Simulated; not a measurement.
**The cluster B4+ (doublet): a spread of methods and bases**

Aim: run the cluster B4+ (doublet) under a spread of inputs, and see what each costs and gives.

Program: an electronic-structure code, Gaussian basis. Level of theory: the settings change from run to run. These are calculated values, not measurements.

### 1 The molecule

The structure was relaxed beforehand with B3LYP-D4 in a triple-zeta def2 set.

4 atoms, charge 1, spin multiplicity 2.

Atoms are counted from 1 here; the program's logs count them from 0.

Bond lengths: B1–B3 1.544 Å, B1–B4 1.544 Å, B2–B3 1.544 Å, B2–B4 1.544 Å. Angles: B3–B1–B4 90.0°, B3–B2–B4 90.0°, B1–B3–B2 90.0°, B1–B4–B2 90.0°.

### 2 B97M-V/def2-TZVPP

in.yaml

```yaml
crystal:
  periodic: [false, false, false]
  atoms:
    - {symbol: B, position_ang: [-0.525918, -0.955710, 0.043330]}
    - {symbol: B, position_ang: [0.525907, 0.955709, -0.043445]}
    - {symbol: B, position_ang: [-0.954555, 0.527130, 0.040876]}
    - {symbol: B, position_ang: [0.954555, -0.527130, -0.040770]}
basis:
  gaussian: {orbitals: def2-TZVPP}
total_charge: 1
magnetization: {spin_polarized: true, initial_magnetization: 1}
hamiltonian: {xc: {name: B97M-V}}
output: {forces: true}
```

The run is started by

```bash
dft run in.yaml --threads 4 --pin off --events-out ev --progress --plain --max-ram 3916MiB
```

The program printed:

```text
Functional definition: B97M-V
  name "B97M-V"
  cite "Mardirossian & Head-Gordon, J. Chem. Phys. 142, 074111 (2015) doi:10.1063/1.4907719"
  cite "Becke, J. Chem. Phys. 107, 8554 (1997) doi:10.1063/1.475007"
  cite "Vydrov & Van Voorhis, J. Chem. Phys. 133, 244103 (2010) doi:10.1063/1.3521275"
  # Of w^i u^j: cxij and so on, Table III.
  parameter cx00 = 1.000
  parameter cx01 = 1.308
  parameter cx02 = 1.901
  parameter cx10 = 0.416
  parameter cx11 = 3.070
  parameter css00 = 1.000
  parameter css02 = -1.855
  parameter css10 = -5.668
  parameter css32 = -20.497
  parameter css42 = -20.364
  parameter cos00 = 1.000
  parameter cos01 = 1.573
  parameter cos03 = -6.298
  parameter cos10 = 2.535
  parameter cos32 = -6.427
  parameter b = 6.0
  parameter c = 0.01
  gx(w, u) = cx00 + cx01*u + cx02*u^2 + (cx10 + cx11*u)*w
  gss(w, u) = css00 + css02*u^2 + css10*w + (css32*w^3 + css42*w^4)*u^2
  gos(w, u) = cos00 + cos01*u + cos03*u^3 + cos10*w + cos32*w^3*u^2
  exchange = spin_sum(e_x_unif_s*gx(b97_w, b97_u_x))
  correlation = spin_sum(e_c_pw_mod_same_spin*gss(b97_w, b97_u_same))
      + integral(e_c_pw_mod_opposite_spin*gos(b97_w_opposite, b97_u_opposite)) + vv10(b, c)
676 factors; their error is unknown
mean field evaluation 1: about -2680.5439 eV, gradient 4.0e1 eV
mean field evaluation 2: about -2678.0975 eV, gradient 4.2e1 eV
mean field evaluation 4: about -2690.6230 eV, gradient 2.6e-1 eV
mean field evaluation 8: about -2690.6082 eV, gradient 2.1e-2 eV
mean field evaluation 16: about -2689.3326 eV, gradient 5.2e0 eV
mean field evaluation 32: about -2689.3326 eV, gradient 5.2e0 eV
mean field -2690.60820167 eV, -98.8780276517 hartree, gradient 3.7e-5 eV, S^2 0.758671; 1 other end points of the search recorded, 0 dependent functions left out
the calculation of the forces begins
reference -2690.60826518 eV, -98.8780299855 hartree; 10, 9 occupied and 114, 115 virtual orbitals, 676 factors
Total energy: -2690.60826518 eV, -98.8780299855 hartree
Atom 0 at    -0.525918    -0.955710     0.043330 Å, force     0.111100     0.201880    -0.008962 eV/Å
Atom 1 at     0.525907     0.955709    -0.043445 Å, force    -0.111079    -0.201873     0.009368 eV/Å
Atom 2 at    -0.954555     0.527130     0.040876 Å, force     0.203158    -0.112198    -0.008892 eV/Å
Atom 3 at     0.954555    -0.527130    -0.040770 Å, force    -0.203179     0.112191     0.008486 eV/Å
Dipole moment:     0.000000     0.000000    -0.000000 e Å
```

It took 11 s on 4 threads of Arm Neoverse V1, shared host.

Largest force 0.232 eV/Å, ⟨S²⟩ 0.759.

### 3 r2SCAN0/def2-mTZVP

This run has charge +2, multiplicity 1, atoms shaken by 0.03 Å.

in.yaml

```yaml
crystal:
  periodic: [false, false, false]
  atoms:
    - {symbol: B, position_ang: [-0.485725, -0.933135, 0.081747]}
    - {symbol: B, position_ang: [0.591564, 0.942688, -0.017222]}
    - {symbol: B, position_ang: [-0.954116, 0.484942, 0.050317]}
    - {symbol: B, position_ang: [0.981593, -0.492263, -0.051366]}
basis:
  gaussian: {orbitals: def2-mTZVP}
total_charge: 2
hamiltonian: {xc: {name: r2SCAN0}}
scf: {omitted_lower_state_checks: [starts]}
output: {forces: true}
```

Same command.

The program printed:

```text
Functional definition: r2SCAN0
  name "r2SCAN0"
  cite "Bursch, Neugebauer, Ehlert & Grimme, J. Chem. Phys. 156, 134105 (2022) doi:10.1063/5.0086040"
  cite "Furness, Kaplan, Ning, Perdew & Sun, J. Phys. Chem. Lett. 11, 8208 (2020) doi:10.1021/acs.jpclett.0c02405"
  cite "Furness, Kaplan, Ning, Perdew & Sun, J. Phys. Chem. Lett. 11, 9248 (2020) doi:10.1021/acs.jpclett.0c03077"
  parent r2scan
  parameter a = 0.25
  parameter k0 = 0.174
  parameter k1 = 0.065
  parameter a1 = 4.9479
  exchange = (1 - a)*r2scan_x(k0 = k0, k1 = k1, a1 = a1) + a*exact_x
  correlation = r2scan_c
these checks for a lower state are left out or cut short: starts
701 factors; integrals over basis functions are off by at most 1.4e-3 eV
mean field evaluation 1: about -2661.7260 eV, gradient 5.4e1 eV
mean field evaluation 2: about -2665.7688 eV, gradient 3.6e1 eV
mean field evaluation 4: about -2669.8489 eV, gradient 3.5e0 eV
mean field evaluation 8: about -2669.8826 eV, gradient 2.1e-2 eV
mean field -2669.88255740 eV, -98.1163742730 hartree, gradient 6.3e-5 eV, S^2 0.000000; 0 other end points of the search recorded, 0 dependent functions left out
the calculation of the forces begins
reference -2669.88256498 eV, -98.1163745515 hartree; 9, 9 occupied and 67, 67 virtual orbitals, 701 factors
Total energy: -2669.88256498 eV, -98.1163745515 hartree
Atom 0 at    -0.485725    -0.933135     0.081747 Å, force    -0.443116    -2.651861     0.120112 eV/Å
Atom 1 at     0.591564     0.942688    -0.017222 Å, force    -1.365613     2.362613     0.052464 eV/Å
Atom 2 at    -0.954116     0.484942     0.050317 Å, force    -0.077899     2.484873    -0.042967 eV/Å
Atom 3 at     0.981593    -0.492263    -0.051366 Å, force     1.886628    -2.195624    -0.129608 eV/Å
Dipole moment:    -0.013610     0.035144     0.000245 e Å
Checks for a lower state left out: starts
```

Wall time 1.1 s (4 threads of Arm Neoverse V1, shared host).

Largest force 2.898 eV/Å.

### 4 r2SCAN50/STO-3G

Set apart from the defaults: restricted open-shell orbitals, atoms shaken by 0.08 Å, D4 dispersion, high accuracy.

in.yaml

```yaml
crystal:
  periodic: [false, false, false]
  atoms:
    - {symbol: B, position_ang: [-0.613540, -0.908515, 0.019957]}
    - {symbol: B, position_ang: [0.392920, 0.880922, 0.025344]}
    - {symbol: B, position_ang: [-1.036072, 0.491249, 0.100876]}
    - {symbol: B, position_ang: [0.837102, -0.488036, -0.277678]}
basis:
  gaussian: {orbitals: STO-3G}
total_charge: 1
magnetization: {spin_polarized: false, initial_magnetization: 1}
hamiltonian: {xc: {name: r2SCAN50}, dispersion: d4}
accuracy: high
```

Same command.

The program printed:

```text
Functional definition: r2SCAN50
  name "r2SCAN50"
  cite "Bursch, Neugebauer, Ehlert & Grimme, J. Chem. Phys. 156, 134105 (2022) doi:10.1063/5.0086040"
  cite "Furness, Kaplan, Ning, Perdew & Sun, J. Phys. Chem. Lett. 11, 8208 (2020) doi:10.1021/acs.jpclett.0c02405"
  cite "Furness, Kaplan, Ning, Perdew & Sun, J. Phys. Chem. Lett. 11, 9248 (2020) doi:10.1021/acs.jpclett.0c03077"
  parent r2scan
  parameter a = 0.5
  parameter k0 = 0.174
  parameter k1 = 0.065
  parameter a1 = 4.9479
  exchange = (1 - a)*r2scan_x(k0 = k0, k1 = k1, a1 = a1) + a*exact_x
  correlation = r2scan_c
389 factors; integrals over basis functions are off by at most 1.3e-8 eV
mean field evaluation 1: about -2651.7691 eV, gradient 8.5e0 eV
mean field evaluation 2: about -2651.7295 eV, gradient 8.4e0 eV
mean field evaluation 4: about -2652.0477 eV, gradient 3.4e0 eV
mean field evaluation 8: about -2652.0977 eV, gradient 4.2e-2 eV
mean field evaluation 16: about -2652.0977 eV, gradient 1.7e-5 eV
mean field -2652.09774267 eV, -97.4627943867 hartree, gradient 3.3e-8 eV, S^2 0.750000; 0 other end points of the search recorded, 0 dependent functions left out
reference -2652.09774307 eV, -97.4627944016 hartree; 10, 9 occupied and 10, 11 virtual orbitals, 389 factors
Total energy: -2652.11767355 eV, -97.4635268331 hartree
```

Wall time 1.7 s (4 threads of Arm Neoverse V1, shared host).

### 5 B3LYP/STO-3G

in.yaml

```yaml
crystal:
  periodic: [false, false, false]
  atoms:
    - {symbol: B, position_ang: [-0.525918, -0.955710, 0.043330]}
    - {symbol: B, position_ang: [0.525907, 0.955709, -0.043445]}
    - {symbol: B, position_ang: [-0.954555, 0.527130, 0.040876]}
    - {symbol: B, position_ang: [0.954555, -0.527130, -0.040770]}
basis:
  gaussian: {orbitals: STO-3G}
total_charge: 1
magnetization: {spin_polarized: true, initial_magnetization: 1}
hamiltonian: {xc: {name: B3LYP}}
scf: {omitted_lower_state_checks: [starts]}
```

Same command.

The program printed:

```text
Functional definition: B3LYP
  name "B3LYP"
  cite "Stephens, Devlin, Chabalowski & Frisch, J. Phys. Chem. 98, 11623 (1994) doi:10.1021/j100096a001"
  cite "Becke, Phys. Rev. A 38, 3098 (1988) doi:10.1103/PhysRevA.38.3098"
  cite "Lee, Yang & Parr, Phys. Rev. B 37, 785 (1988) doi:10.1103/PhysRevB.37.785"
  cite "Vosko, Wilk & Nusair, Can. J. Phys. 58, 1200 (1980) doi:10.1139/p80-159"
  parameter a0 = 0.2
  parameter ax = 0.72
  parameter ac = 0.81
  exchange = (1 - a0 - ax)*slater_x + ax*b88_x + a0*exact_x
  correlation = (1 - ac)*vwn_rpa_c + ac*lyp_c
these checks for a lower state are left out or cut short: starts
268 factors; integrals over basis functions are off by at most 1.4e-4 eV
mean field evaluation 1: about -2654.8191 eV, gradient 5.4e0 eV
mean field evaluation 2: about -2655.0566 eV, gradient 1.3e0 eV
mean field evaluation 4: about -2654.9972 eV, gradient 1.7e-1 eV
mean field evaluation 8: about -2654.9979 eV, gradient 1.9e-3 eV
mean field -2654.99793570 eV, -97.5693745149 hartree, gradient 7.1e-5 eV, S^2 0.758951; 0 other end points of the search recorded, 0 dependent functions left out
reference -2654.99807499 eV, -97.5693796336 hartree; 10, 9 occupied and 10, 11 virtual orbitals, 268 factors
Total energy: -2654.99807499 eV, -97.5693796336 hartree
Checks for a lower state left out: starts
```

Wall time 0.25 s (4 threads of Arm Neoverse V1, shared host).

⟨S²⟩ 0.759.

### 6 All runs side by side

```
             level  charge  multiplicity  geometry  functions  energy (eV)    time
 B97M-V/def2-TZVPP       1             2   relaxed        124    -2690.608    11 s
r2SCAN0/def2-mTZVP       2             1    shaken         76    -2669.883   1.1 s
   r2SCAN50/STO-3G       1             2    shaken         20    -2652.118   1.7 s
      B3LYP/STO-3G       1             2   relaxed         20    -2654.998  0.25 s
```

### 7 What came out

```
                                         quantity                    value
                                             runs                        4
                                         quickest     B3LYP/STO-3G, 0.25 s
                                          slowest  B97M-V/def2-TZVPP, 11 s
spread of total energies, same state and geometry                  35.6 eV
```

**Reading.** B97M-V/def2-TZVPP took 42 times as long as B3LYP/STO-3G. The jobs differ in tasks and options as well as level. The totals spread over 36 eV; they can't be compared across methods or bases. At the B3LYP-D4/def2-TZVP geometry and in the same state, runs without warnings or point charges leave forces up to 0.23 eV/Å (B97M-V/def2-TZVPP).
